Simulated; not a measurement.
# C2H6FN: single points with varied inputs

Aim: run C2H6FN under a spread of inputs, and see what each costs and gives.

The runs use an electronic-structure code, Gaussian basis; the settings change from run to run.

## Step 1: The geometry

The geometry comes from an earlier relaxation with PBE0-D4 in a triple-zeta def2 set; it is a stationary point, not always the lowest conformer.

SMILES `CNCF`, 10 atoms, charge 0, spin multiplicity 1.

Atoms are counted from 1 here; the program's logs count them from 0.

Bond lengths: C1–N2 1.449 Å, C1–H5 1.096 Å, C1–H6 1.093 Å, C1–H7 1.091 Å, N2–C3 1.397 Å, N2–H8 1.010 Å, C3–F4 1.411 Å, C3–H9 1.093 Å, C3–H10 1.092 Å. Angles: N2–C1–H5 113.8°, N2–C1–H6 109.0°, N2–C1–H7 109.5°, H5–C1–H6 108.0°, H5–C1–H7 108.7°, H6–C1–H7 107.6°, C1–N2–C3 116.4°, C1–N2–H8 112.3°, C3–N2–H8 112.0°, N2–C3–F4 113.7°, N2–C3–H9 110.2°, N2–C3–H10 110.4°, F4–C3–H9 105.6°, F4–C3–H10 106.0°, H9–C3–H10 110.7°.

## Step 2: revPBE0/pcseg-2

Set apart from the defaults: atoms shaken by 0.08 Å.

Contents of in.yaml:

```yaml
crystal:
  periodic: [false, false, false]
  atoms:
    - {symbol: C, position_ang: [-0.738056, 0.959139, 0.355204]}
    - {symbol: N, position_ang: [0.474105, 0.360420, 0.002616]}
    - {symbol: C, position_ang: [0.770382, -0.980282, -0.031585]}
    - {symbol: F, position_ang: [-0.152035, -1.732484, -0.979406]}
    - {symbol: H, position_ang: [-1.464885, 0.710186, -0.375870]}
    - {symbol: H, position_ang: [-1.186830, 0.606641, 1.345228]}
    - {symbol: H, position_ang: [-0.773584, 2.099113, 0.188375]}
    - {symbol: H, position_ang: [1.006843, 0.799469, -0.757451]}
    - {symbol: H, position_ang: [0.193428, -1.413593, 0.798721]}
    - {symbol: H, position_ang: [1.691229, -1.205997, -0.380411]}
basis:
  gaussian: {orbitals: pcseg-2}
hamiltonian: {xc: {name: revPBE0}}
output: {forces: true}
```

Command:

```sh
$ dft run in.yaml --threads 2 --pin off --events-out ev --progress --plain --max-ram 4352MiB
```

What it wrote:

```text
Functional definition: revPBE0
  name "revPBE0"
  cite "Zhang & Yang, Phys. Rev. Lett. 80, 890 (1998) doi:10.1103/PhysRevLett.80.890"
  cite "Adamo & Barone, J. Chem. Phys. 110, 6158 (1999) doi:10.1063/1.478522"
  cite "Perdew, Burke & Ernzerhof, Phys. Rev. Lett. 77, 3865 (1996) doi:10.1103/PhysRevLett.77.3865"
  parameter a = 0.25
  parameter kappa = 1.245
  parameter beta = 0.06672455060314922
  exchange = (1 - a)*pbe_x(kappa = kappa, mu = beta*pi^2/3) + a*exact_x
  correlation = pbe_c(beta = beta)
939 factors; their error is unknown
mean field evaluation 1: about -6370.7134 eV, gradient 5.6e1 eV
mean field evaluation 2: about -6367.1065 eV, gradient 6.9e1 eV
mean field evaluation 4: about -6377.1502 eV, gradient 3.2e0 eV
mean field evaluation 8: about -6377.1520 eV, gradient 4.7e-1 eV
mean field evaluation 16: about -6377.1523 eV, gradient 9.1e-6 eV
mean field -6377.15230290 eV, -234.3560245425 hartree, gradient 9.3e-6 eV, S^2 0.000000; 0 other end points of the search recorded, 0 dependent functions left out
the calculation of the forces begins
reference -6377.15234554 eV, -234.3560261095 hartree; 17, 17 occupied and 187, 187 virtual orbitals, 939 factors
Total energy: -6377.15234554 eV, -234.3560261095 hartree
Atom 0 at    -0.738056     0.959139     0.355204 Å, force    -2.227694     1.376707     0.453976 eV/Å
Atom 1 at     0.474105     0.360420     0.002616 Å, force     4.057637     0.473943    -1.509014 eV/Å
Atom 2 at     0.770382    -0.980282    -0.031585 Å, force    -7.059002     0.217558     1.410544 eV/Å
Atom 3 at    -0.152035    -1.732484    -0.979406 Å, force     0.659898     0.285884    -0.713056 eV/Å
Atom 4 at    -1.464885     0.710186    -0.375870 Å, force    -1.292494    -0.707949    -0.724131 eV/Å
Atom 5 at    -1.186830     0.606641     1.345228 Å, force     1.013672     0.736968    -1.024549 eV/Å
Atom 6 at    -0.773584     2.099113     0.188375 Å, force     0.779167    -1.547951     1.097452 eV/Å
Atom 7 at     1.006843     0.799469    -0.757451 Å, force    -0.776852     0.382142     0.674668 eV/Å
Atom 8 at     0.193428    -1.413593     0.798721 Å, force     1.842195    -0.379828     0.739231 eV/Å
Atom 9 at     1.691229    -1.205997    -0.380411 Å, force     3.003473    -0.837473    -0.405122 eV/Å
Dipole moment:     0.203787     0.444321     0.160231 e Å
```

It took 2.9 s on 2 threads of AMD EPYC 7B13, shared host.

Largest force 7.202 eV/Å, dipole 2.47 D.

## Step 3: LC-wPBE/def2-SVPD

Options: atoms shaken by 0.03 Å.

Contents of in.yaml:

```yaml
crystal:
  periodic: [false, false, false]
  atoms:
    - {symbol: C, position_ang: [-0.797314, 0.933269, 0.245075]}
    - {symbol: N, position_ang: [0.541693, 0.408821, -0.063417]}
    - {symbol: C, position_ang: [0.656635, -0.990520, 0.041478]}
    - {symbol: F, position_ang: [-0.152991, -1.624207, -0.963602]}
    - {symbol: H, position_ang: [-1.474449, 0.677719, -0.516857]}
    - {symbol: H, position_ang: [-1.035871, 0.563949, 1.147670]}
    - {symbol: H, position_ang: [-0.695060, 1.929215, 0.285127]}
    - {symbol: H, position_ang: [1.019755, 0.817238, -0.841306]}
    - {symbol: H, position_ang: [0.295707, -1.449136, 0.918390]}
    - {symbol: H, position_ang: [1.650765, -1.355153, -0.192676]}
basis:
  gaussian: {orbitals: def2-SVPD}
hamiltonian: {xc: {name: LC-wPBE}}
output: {forces: true}
```

The command is unchanged.

What it wrote:

```text
Functional definition: LC-wPBE
  name "LC-wPBE"
  cite "Vydrov & Scuseria, J. Chem. Phys. 125, 234109 (2006) doi:10.1063/1.2409292"
  cite "Heyd & Scuseria, J. Chem. Phys. 120, 7274 (2004) doi:10.1063/1.1668634"
  cite "Ernzerhof & Perdew, J. Chem. Phys. 109, 3313 (1998) doi:10.1063/1.476928"
  cite "Perdew, Burke & Ernzerhof, Phys. Rev. Lett. 77, 3865 (1996) doi:10.1103/PhysRevLett.77.3865"
  parent pbe
  parameter omega = 0.4/bohr
  exchange = pbe_x_sr(omega) + exact_x_lr(omega)
  correlation = pbe_c
1082 factors; their error is unknown
528 factors; integrals over basis functions are off by at most 3.9e-5 eV
mean field evaluation 1: about -6367.6599 eV, gradient 3.8e1 eV
mean field evaluation 2: about -6368.7165 eV, gradient 3.2e1 eV
mean field evaluation 4: about -6370.3803 eV, gradient 1.7e0 eV
mean field evaluation 8: about -6370.3870 eV, gradient 2.6e-2 eV
mean field evaluation 16: about -6370.3232 eV, gradient 3.9e-5 eV
mean field -6370.32318502 eV, -234.1050590892 hartree, gradient 3.9e-5 eV, S^2 0.000000; 0 other end points of the search recorded, 0 dependent functions left out
the calculation of the forces begins
reference -6370.32318502 eV, -234.1050590894 hartree; 17, 17 occupied and 114, 114 virtual orbitals, 1082 factors
Total energy: -6370.32318502 eV, -234.1050590894 hartree
Atom 0 at    -0.797314     0.933269     0.245075 Å, force     3.095601    -2.003451    -3.055668 eV/Å
Atom 1 at     0.541693     0.408821    -0.063417 Å, force    -0.484370    -1.207192     1.471121 eV/Å
Atom 2 at     0.656635    -0.990520     0.041478 Å, force     0.054463     0.913124    -2.708938 eV/Å
Atom 3 at    -0.152991    -1.624207    -0.963602 Å, force    -0.017016    -0.124359    -0.012789 eV/Å
Atom 4 at    -1.474449     0.677719    -0.516857 Å, force    -1.464129    -0.546510    -1.064033 eV/Å
Atom 5 at    -1.035871     0.563949     1.147670 Å, force    -1.392224    -1.417816     3.598427 eV/Å
Atom 6 at    -0.695060     1.929215     0.285127 Å, force     0.075050     4.255154     0.350998 eV/Å
Atom 7 at     1.019755     0.817238    -0.841306 Å, force     0.123131     0.092150    -0.428395 eV/Å
Atom 8 at     0.295707    -1.449136     0.918390 Å, force    -0.546716    -0.098945     1.766826 eV/Å
Atom 9 at     1.650765    -1.355153    -0.192676 Å, force     0.556210     0.137844     0.082450 eV/Å
Dipole moment:     0.123905     0.287241     0.166209 e Å
```

Run time: 2.2 s. Hardware: 2 threads of AMD EPYC 7B13, shared host.

Largest force 4.789 eV/Å, dipole 1.70 D.

## Step 4: rPW86-PBE/cc-pVTZ

Options: coordinates scaled by 1.12, a point charge of 2.00 e beside it, rVV10 dispersion, high accuracy.

Contents of in.yaml:

```yaml
crystal:
  periodic: [false, false, false]
  atoms:
    - {symbol: C, position_ang: [-0.840468, 1.037979, 0.272363]}
    - {symbol: N, position_ang: [0.629266, 0.427695, -0.045295]}
    - {symbol: C, position_ang: [0.750406, -1.131953, -0.036008]}
    - {symbol: F, position_ang: [-0.121351, -1.843728, -1.145831]}
    - {symbol: H, position_ang: [-1.690262, 0.746564, -0.564846]}
    - {symbol: H, position_ang: [-1.219406, 0.619295, 1.358550]}
    - {symbol: H, position_ang: [-0.767875, 2.255366, 0.350035]}
    - {symbol: H, position_ang: [1.092019, 0.882507, -0.972303]}
    - {symbol: H, position_ang: [0.354443, -1.580215, 1.032489]}
    - {symbol: H, position_ang: [1.906299, -1.470855, -0.245681]}
basis:
  gaussian: {orbitals: cc-pVTZ, point_charges: [{charge: 2.00, position_ang: [6.255, 0.564, -0.104]}]}
hamiltonian: {xc: {name: rPW86-PBE}, dispersion: rvv10}
accuracy: high
output: {forces: true}
```

Same command.

What it wrote:

```text
Functional definition: rPW86-PBE+rVV10
  name "rPW86-PBE+rVV10"
  cite "Murray, Lee & Langreth, J. Chem. Theory Comput. 5, 2754 (2009) doi:10.1021/ct900365q"
  cite "Perdew, Burke & Ernzerhof, Phys. Rev. Lett. 77, 3865 (1996) doi:10.1103/PhysRevLett.77.3865"
  cite "Vydrov & Van Voorhis, J. Chem. Phys. 133, 244103 (2010) doi:10.1063/1.3521275"
  cite "Sabatini, Gorni & de Gironcoli, Phys. Rev. B 87, 041108(R) (2013) doi:10.1103/PhysRevB.87.041108"
  parent "pbe"
  exchange = rpw86_x
  correlation = pbe_c + rvv10(6.3, 0.0093)
3750 factors; integrals over basis functions are off by at most 1.3e-8 eV
mean field evaluation 1: about -6379.8518 eV, gradient 6.0e1 eV
mean field evaluation 2: about -6355.6829 eV, gradient 1.1e2 eV
mean field evaluation 4: about -6387.7143 eV, gradient 9.5e0 eV
mean field evaluation 8: about -6387.8673 eV, gradient 3.0e-1 eV
mean field evaluation 16: about -6387.8612 eV, gradient 7.5e-5 eV
mean field -6387.86120984 eV, -234.7495696137 hartree, gradient 5.2e-8 eV, S^2 0.000000; 0 other end points of the search recorded, 0 dependent functions left out
the calculation of the forces begins
reference -6387.86122330 eV, -234.7495701085 hartree; 17, 17 occupied and 187, 187 virtual orbitals, 3750 factors
Total energy: -6387.86122330 eV, -234.7495701085 hartree
Atom 0 at    -0.840468     1.037979     0.272363 Å, force    -0.709692     0.078221     0.075579 eV/Å
Atom 1 at     0.629266     0.427695    -0.045295 Å, force    -0.185015    -1.100152    -1.238385 eV/Å
Atom 2 at     0.750406    -1.131953    -0.036008 Å, force    -0.564694     0.682434     0.075881 eV/Å
Atom 3 at    -0.121351    -1.843728    -1.145831 Å, force     1.810296     1.355345     2.097351 eV/Å
Atom 4 at    -1.690262     0.746564    -0.564846 Å, force     2.234226     0.626012     1.981431 eV/Å
Atom 5 at    -1.219406     0.619295     1.358550 Å, force     1.123338     0.907161    -2.674670 eV/Å
Atom 6 at    -0.767875     2.255366     0.350035 Å, force     0.054019    -3.020380    -0.251844 eV/Å
Atom 7 at     1.092019     0.882507    -0.972303 Å, force    -1.823783    -1.541705     2.356866 eV/Å
Atom 8 at     0.354443    -1.580215     1.032489 Å, force     0.848453     1.184002    -2.751538 eV/Å
Atom 9 at     1.906299    -1.470855    -0.245681 Å, force    -2.732919     0.840777     0.311200 eV/Å
Dipole moment:    -0.228527     0.319365     0.216439 e Å
```

It took 30 s on 2 threads of AMD EPYC 7B13, shared host; peak memory 1.2 GiB.

Largest force 3.355 eV/Å, dipole 2.15 D.

## Step 5: CCSD/cc-pVTZ-DK

Options: finite nuclei, correlated electrons set to all, 4 DIIS vectors, the search for lower states set to off.

Contents of in.yaml:

```yaml
crystal:
  periodic: [false, false, false]
  atoms:
    - {symbol: C, position_ang: [-0.750418, 0.926767, 0.243181]}
    - {symbol: N, position_ang: [0.561845, 0.381871, -0.040442]}
    - {symbol: C, position_ang: [0.670006, -1.010672, -0.032150]}
    - {symbol: F, position_ang: [-0.108349, -1.646186, -1.023064]}
    - {symbol: H, position_ang: [-1.509163, 0.666575, -0.504327]}
    - {symbol: H, position_ang: [-1.088755, 0.552942, 1.212991]}
    - {symbol: H, position_ang: [-0.685603, 2.013720, 0.312531]}
    - {symbol: H, position_ang: [0.975017, 0.787953, -0.868128]}
    - {symbol: H, position_ang: [0.316467, -1.410906, 0.921866]}
    - {symbol: H, position_ang: [1.702052, -1.313263, -0.219358]}
basis:
  gaussian: {orbitals: cc-pVTZ-DK, nuclear_model: gaussian}
hamiltonian: {xc: {name: HF}}
correlation: {method: ccsd, electrons: all, diis_vectors: 4}
scf: {lower_state_search: off}
```

Launched as before.

What it wrote:

```text
Functional definition: HF
  name "HF"
  cite "Fock, Z. Phys. 61, 126 (1930) doi:10.1007/BF01340294"
  parent pbe
  exchange = exact_x
  correlation = 0
these checks for a lower state are left out or cut short: stability, starts, cluster_reference, orbital_swaps, neighbouring_geometries, increment
1173 factors; integrals over basis functions are off by at most 1.0e-3 eV
mean field evaluation 1: about -6346.7889 eV, gradient 3.3e1 eV
mean field evaluation 2: about -6346.9665 eV, gradient 3.3e1 eV
mean field evaluation 4: about -6349.4328 eV, gradient 3.7e0 eV
mean field evaluation 8: about -6349.4716 eV, gradient 2.4e-1 eV
mean field -6349.47178445 eV, -233.3387842519 hartree, gradient 7.4e-7 eV, S^2 0.000000; 0 other end points of the search recorded, 0 dependent functions left out
reference -6349.47178445 eV, -233.3387842519 hartree; 17, 17 occupied and 187, 187 virtual orbitals, 1173 factors
second order -23.81718269 eV of doubles, -0.00000000 eV of singles
cycle   1  -24.05066082 eV  change   -2.3e-1 eV  update   8.9e-2
cycle   2  -24.54561898 eV  change   -4.9e-1 eV  update   2.5e-2
cycle   3  -24.64863476 eV  change   -1.0e-1 eV  update   1.2e-2
cycle   4  -24.63874579 eV  change    9.9e-3 eV  update   2.6e-3
cycle   5  -24.63845842 eV  change    2.9e-4 eV  update   1.2e-3
cycle   6  -24.63905539 eV  change   -6.0e-4 eV  update   4.0e-4
cycle   7  -24.63858464 eV  change    4.7e-4 eV  update   1.5e-4
cycle   8  -24.63883147 eV  change   -2.5e-4 eV  update   6.2e-5
cycle   9  -24.63882965 eV  change    1.8e-6 eV  update   1.9e-5
Total energy: -6374.11061409 eV, -234.2442445406 hartree
Relativity: scalar
Checks for a lower state left out: stability, starts, cluster_reference, orbital_swaps, neighbouring_geometries, increment
```

It took 41 s on 2 threads of AMD EPYC 7B13, shared host; peak memory 3.1 GiB.

T1 0.009.

## Step 6: wPBEh/6-31G*

Options: atoms shaken by 0.08 Å.

Contents of in.yaml:

```yaml
crystal:
  periodic: [false, false, false]
  atoms:
    - {symbol: C, position_ang: [-0.739452, 0.795006, 0.352331]}
    - {symbol: N, position_ang: [0.637632, 0.389417, -0.163179]}
    - {symbol: C, position_ang: [0.655446, -0.930558, -0.189605]}
    - {symbol: F, position_ang: [-0.198583, -1.698595, -1.033991]}
    - {symbol: H, position_ang: [-1.463059, 0.618462, -0.626388]}
    - {symbol: H, position_ang: [-0.996213, 0.535526, 1.171770]}
    - {symbol: H, position_ang: [-0.731739, 1.972625, 0.661696]}
    - {symbol: H, position_ang: [0.917537, 0.758519, -0.796748]}
    - {symbol: H, position_ang: [0.308481, -1.440576, 0.904858]}
    - {symbol: H, position_ang: [1.688266, -1.415598, -0.290144]}
basis:
  gaussian: {orbitals: "6-31G*"}
hamiltonian: {xc: {name: wPBEh}}
output: {forces: true}
```

The command is unchanged.

What it wrote:

```text
Functional definition: wPBEh
  name "wPBEh"
  cite "Heyd, Scuseria & Ernzerhof, J. Chem. Phys. 118, 8207 (2003) doi:10.1063/1.1564060"
  cite "Krukau, Vydrov, Izmaylov & Scuseria, J. Chem. Phys. 125, 224106 (2006) doi:10.1063/1.2404663"
  cite "Heyd & Scuseria, J. Chem. Phys. 120, 7274 (2004) doi:10.1063/1.1668634"
  cite "Ernzerhof & Perdew, J. Chem. Phys. 109, 3313 (1998) doi:10.1063/1.476928"
  cite "Perdew, Burke & Ernzerhof, Phys. Rev. Lett. 77, 3865 (1996) doi:10.1103/PhysRevLett.77.3865"
  parent pbe
  parameter a = 0.25
  parameter omega = 0.11/bohr
  exchange = wpbe_x - a*pbe_x_sr(omega) + a*exact_x_sr(omega)
  correlation = pbe_c
747 factors; integrals over basis functions are off by at most 1.1e-3 eV
100 factors; integrals over basis functions are off by at most 2.4e-7 eV
mean field evaluation 1: about -6362.0647 eV, gradient 4.9e1 eV
mean field evaluation 2: about -6360.0732 eV, gradient 5.7e1 eV
mean field evaluation 4: about -6366.9399 eV, gradient 2.8e0 eV
mean field evaluation 8: about -6367.2504 eV, gradient 1.9e-1 eV
mean field evaluation 16: about -6367.2505 eV, gradient 3.6e-5 eV
mean field -6367.25051943 eV, -233.9921407117 hartree, gradient 3.6e-5 eV, S^2 0.000000; 0 other end points of the search recorded, 0 dependent functions left out
the calculation of the forces begins
reference -6367.25053869 eV, -233.9921414195 hartree; 17, 17 occupied and 55, 55 virtual orbitals, 747 factors
Total energy: -6367.25053869 eV, -233.9921414195 hartree
Atom 0 at    -0.739452     0.795006     0.352331 Å, force     3.466294     7.985946   -14.113877 eV/Å
Atom 1 at     0.637632     0.389417    -0.163179 Å, force   -10.635084    -8.591244    19.905163 eV/Å
Atom 2 at     0.655446    -0.930558    -0.189605 Å, force     1.373316    -7.299198     3.916076 eV/Å
Atom 3 at    -0.198583    -1.698595    -1.033991 Å, force     0.102025     1.072885    -0.565674 eV/Å
Atom 4 at    -1.463059     0.618462    -0.626388 Å, force     1.112216     0.500732     3.234466 eV/Å
Atom 5 at    -0.996213     0.535526     1.171770 Å, force    -3.157254    -5.473692    10.598488 eV/Å
Atom 6 at    -0.731739     1.972625     0.661696 Å, force     0.129101    -2.206563    -1.644064 eV/Å
Atom 7 at     0.917537     0.758519    -0.796748 Å, force     7.752369    11.197095   -18.308165 eV/Å
Atom 8 at     0.308481    -1.440576     0.904858 Å, force     0.928817     1.815331    -2.489895 eV/Å
Atom 9 at     1.688266    -1.415598    -0.290144 Å, force    -1.071800     0.998710    -0.532518 eV/Å
Dipole moment:     0.053067     0.357587     0.103088 e Å
```

Run time: 1.4 s. Hardware: 2 threads of AMD EPYC 7B13, shared host.

Largest force 24.148 eV/Å, dipole 1.81 D.

## Step 7: B3LYP/aug-pcseg-2

Set apart from the defaults: D3(BJ) dispersion, high accuracy.

Contents of in.yaml:

```yaml
crystal:
  periodic: [false, false, false]
  atoms:
    - {symbol: C, position_ang: [-0.750418, 0.926767, 0.243181]}
    - {symbol: N, position_ang: [0.561845, 0.381871, -0.040442]}
    - {symbol: C, position_ang: [0.670006, -1.010672, -0.032150]}
    - {symbol: F, position_ang: [-0.108349, -1.646186, -1.023064]}
    - {symbol: H, position_ang: [-1.509163, 0.666575, -0.504327]}
    - {symbol: H, position_ang: [-1.088755, 0.552942, 1.212991]}
    - {symbol: H, position_ang: [-0.685603, 2.013720, 0.312531]}
    - {symbol: H, position_ang: [0.975017, 0.787953, -0.868128]}
    - {symbol: H, position_ang: [0.316467, -1.410906, 0.921866]}
    - {symbol: H, position_ang: [1.702052, -1.313263, -0.219358]}
basis:
  gaussian: {orbitals: aug-pcseg-2}
hamiltonian: {xc: {name: B3LYP}, dispersion: d3bj}
accuracy: high
output: {forces: true}
```

The command is unchanged.

What it wrote:

```text
Functional definition: B3LYP
  name "B3LYP"
  cite "Stephens, Devlin, Chabalowski & Frisch, J. Phys. Chem. 98, 11623 (1994) doi:10.1021/j100096a001"
  cite "Becke, Phys. Rev. A 38, 3098 (1988) doi:10.1103/PhysRevA.38.3098"
  cite "Lee, Yang & Parr, Phys. Rev. B 37, 785 (1988) doi:10.1103/PhysRevB.37.785"
  cite "Vosko, Wilk & Nusair, Can. J. Phys. 58, 1200 (1980) doi:10.1139/p80-159"
  parameter a0 = 0.2
  parameter ax = 0.72
  parameter ac = 0.81
  exchange = (1 - a0 - ax)*slater_x + ax*b88_x + a0*exact_x
  correlation = (1 - ac)*vwn_rpa_c + ac*lyp_c
4848 factors; integrals over basis functions are off by at most 3.4e-9 eV
mean field evaluation 1: about -6372.5285 eV, gradient 6.5e1 eV
mean field evaluation 2: about -6362.3657 eV, gradient 9.1e1 eV
mean field evaluation 4: about -6381.3608 eV, gradient 6.0e0 eV
mean field evaluation 8: about -6381.5443 eV, gradient 3.8e-1 eV
mean field evaluation 16: about -6381.5446 eV, gradient 5.3e-5 eV
mean field -6381.54462183 eV, -234.5174392859 hartree, gradient 4.4e-8 eV, S^2 0.000000; 0 other end points of the search recorded, 0 dependent functions left out
the calculation of the forces begins
reference -6381.54466907 eV, -234.5174410221 hartree; 17, 17 occupied and 305, 305 virtual orbitals, 4848 factors
Total energy: -6381.78780877 eV, -234.5263762411 hartree
Atom 0 at    -0.750418     0.926767     0.243181 Å, force    -0.316803     0.184617     0.114907 eV/Å
Atom 1 at     0.561845     0.381871    -0.040442 Å, force     0.167144     0.109702    -0.128440 eV/Å
Atom 2 at     0.670006    -1.010672    -0.032150 Å, force     0.399593    -0.076150     0.427086 eV/Å
Atom 3 at    -0.108349    -1.646186    -1.023064 Å, force    -0.265807    -0.229688    -0.339901 eV/Å
Atom 4 at    -1.509163     0.666575    -0.504327 Å, force     0.049406     0.020997     0.047664 eV/Å
Atom 5 at    -1.088755     0.552942     1.212991 Å, force     0.014543     0.025028    -0.064050 eV/Å
Atom 6 at    -0.685603     2.013720     0.312531 Å, force    -0.012608    -0.071494    -0.010912 eV/Å
Atom 7 at     0.975017     0.787953    -0.868128 Å, force     0.024750     0.014163     0.023523 eV/Å
Atom 8 at     0.316467    -1.410906     0.921866 Å, force     0.030349     0.017723    -0.084126 eV/Å
Atom 9 at     1.702052    -1.313263    -0.219358 Å, force    -0.090566     0.005100     0.014248 eV/Å
Dipole moment:     0.094120     0.258465     0.121015 e Å
```

Run time: 52 s. Hardware: 2 threads of AMD EPYC 7B13, shared host; peak memory 3.3 GiB.

Largest force 0.590 eV/Å, dipole 1.44 D.

(Part 1 of 2 ends here.)
